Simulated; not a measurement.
# Al2H (doublet): correlated methods under varied settings at angle Al2–Al1–H3 = 85.5°

What do other methods, bases and active spaces give for Al2H (doublet) at this geometry, and how long do they take?

The runs use an electronic-structure code, Gaussian basis; the settings change from run to run.

**1. The system**

The geometry derives from a PBE0/def2-TZVP stationary point (not a proven minimum). One angle is set to the value named; bond lengths are kept.

3 atoms, charge 0, spin multiplicity 2.

Atoms are counted from 1 here; the program's logs count them from 0.

Bond lengths: Al1–Al2 2.677 Å, Al1–H3 1.619 Å. Angles: Al2–Al1–H3 85.5°.

**2. CCSDT(Q)/STO-3G**

File in.yaml:

```yaml
crystal:
  periodic: [false, false, false]
  atoms:
    - {symbol: Al, position_ang: [-0.986648, 0.000000, 0.871741]}
    - {symbol: Al, position_ang: [0.979088, 0.000000, -0.945366]}
    - {symbol: H, position_ang: [0.202389, 0.000000, 1.970876]}
basis:
  gaussian: {orbitals: STO-3G}
magnetization: {spin_polarized: true, initial_magnetization: 1}
hamiltonian: {xc: {name: B3LYP}}
correlation: {method: ccsdt_q, electrons: valence}
scf: {lower_state_search: off}
```

On the command line:

```bash
$ dft run in.yaml --threads 1 --pin off --events-out ev --progress --plain --max-ram 2502MiB
```

Output, shortened:

```text
Functional definition: B3LYP
  name "B3LYP"
  cite "Stephens, Devlin, Chabalowski & Frisch, J. Phys. Chem. 98, 11623 (1994) doi:10.1021/j100096a001"
  cite "Becke, Phys. Rev. A 38, 3098 (1988) doi:10.1103/PhysRevA.38.3098"
  cite "Lee, Yang & Parr, Phys. Rev. B 37, 785 (1988) doi:10.1103/PhysRevB.37.785"
  cite "Vosko, Wilk & Nusair, Can. J. Phys. 58, 1200 (1980) doi:10.1139/p80-159"
[...]
303 factors; integrals over basis functions are off by at most 2.2e-8 eV
[...]
mean field -13045.38219817 eV, -479.4089533051 hartree, gradient 9.2e-6 eV, S^2 0.757555; 0 other end points of the search recorded, 0 dependent functions left out
10 core orbitals not correlated: weight in the atoms' cores, before any rotation towards them, 0.999 or more for the frozen orbitals, at most 0.000 for the correlated occupied ones
reference -13017.90931479 eV, -478.3993434628 hartree; 4, 3 occupied and 5, 6 virtual orbitals, 303 factors
second order -1.28025844 eV of doubles, -0.13047224 eV of singles
cycle   1  -1.79510908 eV  change   -3.8e-1 eV  update   7.4e-2
[...]
cycle  20  -2.11288894 eV  change   -3.2e-7 eV  update   2.9e-7
perturbative correction -0.00144457 eV, -0.0000530871 hartree
Total energy: -13020.02364831 eV, -478.4770437863 hartree
Checks for a lower state left out: stability, starts, cluster_reference, orbital_swaps, neighbouring_geometries, increment
```

Run time: 1.8 s. Hardware: 1 thread of Intel Xeon Platinum 8259CL at 2.50GHz, shared host.

From the report: ⟨S²⟩ of the determinant 0.758 (pure doublet: 0.75); correlation -2.1143 eV; T1 0.022; largest double amplitude 0.11. The orbitals are Kohn-Sham ones, so correlation energy and T1 don't compare with those on Hartree-Fock orbitals.

**3. CASCI(5,7)/STO-3G**

File in.yaml:

```yaml
crystal:
  periodic: [false, false, false]
  atoms:
    - {symbol: Al, position_ang: [-0.986648, 0.000000, 0.871741]}
    - {symbol: Al, position_ang: [0.979088, 0.000000, -0.945366]}
    - {symbol: H, position_ang: [0.202389, 0.000000, 1.970876]}
basis:
  gaussian: {orbitals: STO-3G}
magnetization: {spin_polarized: false, initial_magnetization: 1}
correlation: {active_space: {window: {electrons: 5, orbitals: 7}, fixed_orbitals: true}}
output: {forces: true}
```

The command is unchanged.

Output, shortened:

```text
Functional definition: HF
  name "HF"
  cite "Fock, Z. Phys. 61, 126 (1930) doi:10.1007/BF01340294"
  parent pbe
[...]
195 factors; integrals over basis functions are off by at most 1.1e-4 eV
[...]
mean field -13018.06796773 eV, -478.4051738508 hartree, gradient 1.9e-6 eV, S^2 0.750000; 5 other end points of the search recorded, 0 dependent functions left out
reference -13018.06796773 eV, -478.4051738508 hartree; 14, 13 occupied and 5, 6 virtual orbitals, 195 factors
state -13019.01789507 eV, -478.4400830367 hartree
[...]
Total energy: -13019.01789507 eV, -478.4400830367 hartree
Atom 0 at    -0.986648     0.000000     0.871741 Å, force     2.592340    -0.000000     0.322376 eV/Å
Atom 1 at     0.979088     0.000000    -0.945366 Å, force    -1.059967     0.000000     0.804820 eV/Å
Atom 2 at     0.202389     0.000000     1.970876 Å, force    -1.532373     0.000000    -1.127196 eV/Å
Dipole moment:     0.187586    -0.000000    -0.757534 e Å
```

Run time: 0.39 s. Hardware: 1 thread of Intel Xeon Platinum 8259CL at 2.50GHz, shared host.

From the report: 365 determinants; active occupations 1.98, 1.93, 0.99, 0.03, 0.02, 0.02, 0.02.

**4. MP2 on ROHF/def2-SVPD**

Changes to in.yaml since step 3:

```diff
@@ -7,5 +7,4 @@
 basis:
-  gaussian: {orbitals: STO-3G}
+  gaussian: {orbitals: def2-SVPD}
 magnetization: {spin_polarized: false, initial_magnetization: 1}
-correlation: {active_space: {window: {electrons: 5, orbitals: 7}, fixed_orbitals: true}}
-output: {forces: true}
+correlation: {method: mp2, electrons: valence}
```

The command is unchanged.

Output, shortened:

```text
Functional definition: HF
  name "HF"
  cite "Fock, Z. Phys. 61, 126 (1930) doi:10.1007/BF01340294"
  parent pbe
[...]
503 factors; integrals over basis functions are off by at most 1.1e-3 eV
[...]
mean field -13175.03060340 eV, -484.1734443183 hartree, gradient 9.5e-7 eV, S^2 0.750000; 10 other end points of the search recorded, 0 dependent functions left out
[...]
unrestricted determinant -13175.11834923 eV, -484.1766689184 hartree, S^2 1.3804
10 core orbitals not correlated: weight in the atoms' cores, before any rotation towards them, 1.000 or more for the frozen orbitals, at most 0.000 for the correlated occupied ones
reference -13175.03060340 eV, -484.1734443183 hartree; 4, 3 occupied and 42, 43 virtual orbitals, 503 factors
second order -2.63127189 eV of doubles, -0.06927588 eV of singles
Total energy: -13177.73115117 eV, -484.2726876185 hartree
```

It took 3 s on 1 thread of Intel Xeon Platinum 8259CL at 2.50GHz, shared host.

**5. CCSD(T) on ROHF/6-31G**

Changes to in.yaml since step 4:

```diff
@@ -7,4 +7,4 @@
 basis:
-  gaussian: {orbitals: def2-SVPD}
+  gaussian: {orbitals: 6-31G}
 magnetization: {spin_polarized: false, initial_magnetization: 1}
-correlation: {method: mp2, electrons: valence}
+correlation: {method: ccsd_t, electrons: outside_noble_gas}
```

Launched as before.

Output, shortened:

```text
Functional definition: HF
  name "HF"
  cite "Fock, Z. Phys. 61, 126 (1930) doi:10.1007/BF01340294"
  parent pbe
[...]
308 factors; integrals over basis functions are off by at most 1.5e-4 eV
[...]
mean field -13178.03909778 eV, -484.2840044476 hartree, gradient 9.2e-6 eV, S^2 0.750000; 15 other end points of the search recorded, 0 dependent functions left out
[...]
determinant -13178.03909778 eV, -484.2840044476 hartree, with singles and doubles -13180.34928560 eV, -484.3689022843 hartree
determinant -13177.83266709 eV, -484.2764182597 hartree, with singles and doubles -13180.31320091 eV, -484.3675761964 hartree
determinant -13177.03647465 eV, -484.2471587271 hartree, with singles and doubles -13179.31383687 eV, -484.3308502451 hartree
determinant -13175.83756313 eV, -484.2030995415 hartree, with singles and doubles -13178.41907814 eV, -484.2979684682 hartree
determinant -13175.78348825 eV, -484.2011123265 hartree, with singles and doubles -13178.57698805 eV, -484.3037715506 hartree
determinant -13175.42929905 eV, -484.1880961134 hartree, with singles and doubles -13178.36267029 eV, -484.2958955183 hartree
determinant -13178.03909778 eV, -484.2840044476 hartree, with singles and doubles -13180.35095127 eV, -484.3689634963 hartree
determinant -13177.83266709 eV, -484.2764182597 hartree, with singles and doubles -13180.31176238 eV, -484.3675233312 hartree
unrestricted determinant -13178.22338008 eV, -484.2907766975 hartree, S^2 0.8836
10 core orbitals not correlated: weight in the atoms' cores, before any rotation towards them, 1.000 or more for the frozen orbitals, at most 0.000 for the correlated occupied ones
reference -13178.03909778 eV, -484.2840044476 hartree; 4, 3 occupied and 14, 15 virtual orbitals, 308 factors
second order -1.45565183 eV of doubles, -0.06041090 eV of singles
cycle   1  -2.31185476 eV  change   -1.3e-6 eV  update   2.6e-6
perturbative correction -0.04883512 eV, -0.0017946577 hartree
Total energy: -13180.39978766 eV, -484.3707582006 hartree
```

Run time: 5.5 s. Hardware: 1 thread of Intel Xeon Platinum 8259CL at 2.50GHz, shared host.

From the report: correlation -2.3607 eV; T1 0.064; largest double amplitude 0.07.

**6. FCI/STO-3G**

Changes to in.yaml since step 5:

```diff
@@ -7,4 +7,5 @@
 basis:
-  gaussian: {orbitals: 6-31G}
+  gaussian: {orbitals: STO-3G, fitting: {mean_field: def2-universal-jkfit}, point_charges: [{charge: -1.00, position_ang: [5.895, 0.069, -0.386]}]}
 magnetization: {spin_polarized: false, initial_magnetization: 1}
-correlation: {method: ccsd_t, electrons: outside_noble_gas}
+hamiltonian: {pseudopotentials: {relativity: none}}
+correlation: {method: fci, electrons: outside_noble_gas}
```

Launched as before.

Output, shortened:

```text
Functional definition: HF
  name "HF"
  cite "Fock, Z. Phys. 61, 126 (1930) doi:10.1007/BF01340294"
  parent pbe
[...]
274 factors; integrals over basis functions are off by at most 7.0e-3 eV
[...]
mean field -13018.24832612 eV, -478.4118018993 hartree, gradient 8.1e-7 eV, S^2 0.750000; 4 other end points of the search recorded, 0 dependent functions left out
[...]
10 core orbitals not correlated: weight in the atoms' cores, before any rotation towards them, 1.000 or more for the frozen orbitals, at most 0.000 for the correlated occupied ones
reference -13018.24832612 eV, -478.4118018993 hartree; 4, 3 occupied and 5, 6 virtual orbitals, 274 factors
state -13020.30877418 eV, -478.4875219688 hartree
Total energy: -13020.30877418 eV, -478.4875219688 hartree
```

Wall time 0.93 s (1 thread of Intel Xeon Platinum 8259CL at 2.50GHz, shared host).

From the report: 10,584 determinants.

**7. CASCI(3,6)/STO-3G**

File in.yaml:

```yaml
crystal:
  periodic: [false, false, false]
  atoms:
    - {symbol: Al, position_ang: [-0.986648, 0.000000, 0.871741]}
    - {symbol: Al, position_ang: [0.979088, 0.000000, -0.945366]}
    - {symbol: H, position_ang: [0.202389, 0.000000, 1.970876]}
basis:
  gaussian: {orbitals: STO-3G}
magnetization: {spin_polarized: false, initial_magnetization: 1}
correlation: {active_space: {window: {electrons: 3, orbitals: 6}, fixed_orbitals: true, states: [{multiplicity: 2, weights: [0.5, 0.5, 1, 0.5]}], root: 3}}
accuracy: high
```

Launched as before.

Output:

```text
Functional definition: HF
  name "HF"
  cite "Fock, Z. Phys. 61, 126 (1930) doi:10.1007/BF01340294"
  parent pbe
  exchange = exact_x
  correlation = 0
312 factors; integrals over basis functions are off by at most 2.8e-9 eV
mean field evaluation 1: about -13017.1727 eV, gradient 9.3e0 eV
mean field evaluation 2: about -13017.1910 eV, gradient 9.2e0 eV
mean field evaluation 4: about -13018.0620 eV, gradient 6.7e-1 eV
mean field evaluation 8: about -13018.0680 eV, gradient 2.0e-2 eV
mean field evaluation 16: about -13011.0976 eV, gradient 5.3e0 eV
mean field evaluation 32: about -13018.0476 eV, gradient 6.9e-1 eV
mean field -13018.06799727 eV, -478.4051749363 hartree, gradient 2.7e-8 eV, S^2 0.750000; 5 other end points of the search recorded, 0 dependent functions left out
reference -13018.06799727 eV, -478.4051749363 hartree; 14, 13 occupied and 5, 6 virtual orbitals, 312 factors
state -13018.57161327 eV, -478.4236824829 hartree
state -13017.51009677 eV, -478.3846724710 hartree
state -13016.98008239 eV, -478.3651948017 hartree
state -13015.50204764 eV, -478.3108780267 hartree
Total energy: -13015.50204764 eV, -478.3108780267 hartree
```

It took 0.36 s on 1 thread of Intel Xeon Platinum 8259CL at 2.50GHz, shared host.


**8. NEVPT2(1,2)/6-31G***

File in.yaml:

```yaml
crystal:
  periodic: [false, false, false]
  atoms:
    - {symbol: Al, position_ang: [-0.986648, 0.000000, 0.871741]}
    - {symbol: Al, position_ang: [0.979088, 0.000000, -0.945366]}
    - {symbol: H, position_ang: [0.202389, 0.000000, 1.970876]}
basis:
  gaussian: {orbitals: "6-31G*"}
magnetization: {spin_polarized: false, initial_magnetization: 1}
correlation: {method: sc_nevpt2, electrons: outside_noble_gas, active_space: {window: {electrons: 1, orbitals: 2}}}
scf: {lower_state_search: light}
```

Launched as before.

Output, shortened:

```text
Functional definition: HF
  name "HF"
  cite "Fock, Z. Phys. 61, 126 (1930) doi:10.1007/BF01340294"
  parent pbe
[...]
362 factors; integrals over basis functions are off by at most 6.0e-4 eV
[...]
mean field -13178.55167798 eV, -484.3028414225 hartree, gradient 1.9e-6 eV, S^2 0.750000; 10 other end points of the search recorded, 0 dependent functions left out
reference -13178.55167798 eV, -484.3028414225 hartree; 14, 13 occupied and 26, 27 virtual orbitals, 362 factors
state -13178.55167798 eV, -484.3028414225 hartree
state -13178.55167798 eV, -484.3028414225 hartree; corrected -13180.90651660 eV, -484.3893801458 hartree
WARN: 1 active orbitals are nearly empty or full. The corrections depend on them more than the energy does, and are more stable in an active space without them
Total energy: -13180.90651660 eV, -484.3893801458 hartree
```

Wall time 3.9 s (1 thread of Intel Xeon Platinum 8259CL at 2.50GHz, shared host).

From the report: 1 determinant; active occupations 1.00, 0.00. The report marks this result as in doubt.

**9. CCSD(T) on UHF/def2-mTZVP**

File in.yaml:

```yaml
crystal:
  periodic: [false, false, false]
  atoms:
    - {symbol: Al, position_ang: [-0.986648, 0.000000, 0.871741]}
    - {symbol: Al, position_ang: [0.979088, 0.000000, -0.945366]}
    - {symbol: H, position_ang: [0.202389, 0.000000, 1.970876]}
basis:
  gaussian: {orbitals: def2-mTZVP, point_charges: [{charge: -0.50, position_ang: [5.407, 0.845, 0.794]}]}
magnetization: {spin_polarized: true, initial_magnetization: 1}
correlation: {method: ccsd_t, electrons: all}
```

The command is unchanged.

Output, shortened:

```text
Functional definition: HF
  name "HF"
  cite "Fock, Z. Phys. 61, 126 (1930) doi:10.1007/BF01340294"
  parent pbe
[...]
421 factors; integrals over basis functions are off by at most 5.1e-4 eV
[...]
mean field -13179.59218492 eV, -484.3410793473 hartree, gradient 7.4e-8 eV, S^2 0.888106; 29 other end points of the search recorded, 0 dependent functions left out
determinant -13179.59218492 eV, -484.3410793473 hartree, with singles and doubles -13186.40782594 eV, -484.5915495349 hartree
determinant -13179.59205695 eV, -484.3410746446 hartree, with singles and doubles -13186.40917365 eV, -484.5915990624 hartree
determinant -13179.39684225 eV, -484.3339006366 hartree, with singles and doubles -13186.20544853 eV, -484.5841123023 hartree
determinant -13179.18026752 eV, -484.3259416621 hartree, with singles and doubles -13186.27129872 eV, -484.5865322524 hartree
[...]
determinant -13176.47322315 eV, -484.2264596164 hartree, with singles and doubles -13183.15623999 eV, -484.4720559555 hartree
determinant -13179.59218492 eV, -484.3410793473 hartree, with singles and doubles -13186.41021176 eV, -484.5916372124 hartree
determinant -13179.59205695 eV, -484.3410746446 hartree, with singles and doubles -13186.41049924 eV, -484.5916477769 hartree
determinant -13179.39684225 eV, -484.3339006366 hartree, with singles and doubles -13186.22702043 eV, -484.5849050551 hartree
determinant -13179.18026752 eV, -484.3259416621 hartree, with singles and doubles -13186.26997554 eV, -484.5864836263 hartree
reference -13179.59205695 eV, -484.3410746446 hartree; 14, 13 occupied and 33, 34 virtual orbitals, 421 factors
second order -5.92921475 eV of doubles, -0.00000000 eV of singles
cycle   1  -6.81844259 eV  change   -3.0e-7 eV  update   4.6e-6
perturbative correction -0.15280304 eV, -0.0056154081 hartree
Total energy: -13186.56330258 eV, -484.5972631962 hartree
```

It took 78 s on 1 thread of Intel Xeon Platinum 8259CL at 2.50GHz, shared host.

From the report: ⟨S²⟩ of the determinant 0.884 (pure doublet: 0.75); correlation -6.9712 eV; T1 0.024; largest double amplitude 0.07.

**10. The runs in one table**

 † marks a result that the program doubts.

```csv
level,correlated,functions,energy (eV),time
CCSDT(Q)/STO-3G (on B3LYP orbitals),valence,19,-13020.0236,1.8 s
"CASCI(5,7)/STO-3G",,19,-13019.0179,0.39 s
MP2 on ROHF/def2-SVPD,valence,56,-13177.7312,3 s
CCSD(T) on ROHF/6-31G,outside noble gas,28,-13180.3998,5.5 s
FCI/STO-3G (beside a point charge),outside noble gas,19,-13020.3088,0.93 s
"CASCI(3,6)/STO-3G (excited root 3 of an average)",,19,-13015.5020,0.36 s
"NEVPT2(1,2)/6-31G* †",outside noble gas,40,-13180.9065,3.9 s
CCSD(T) on UHF/def2-mTZVP (beside a point charge),all,47,-13186.5633,78 s
```

**11. Results**

```
quantity                                                     value
    runs                                                         8
quickest  CASCI(3,6)/STO-3G (excited root 3 of an average), 0.36 s
 slowest   CCSD(T) on UHF/def2-mTZVP (beside a point charge), 78 s
```

What this shows: Total energies in different bases, with other cores or another treatment of relativity can't be set against each other. CCSD(T) on UHF/def2-mTZVP (beside a point charge) took 215 times as long as CASCI(3,6)/STO-3G (excited root 3 of an average); the jobs differ in more than the method.
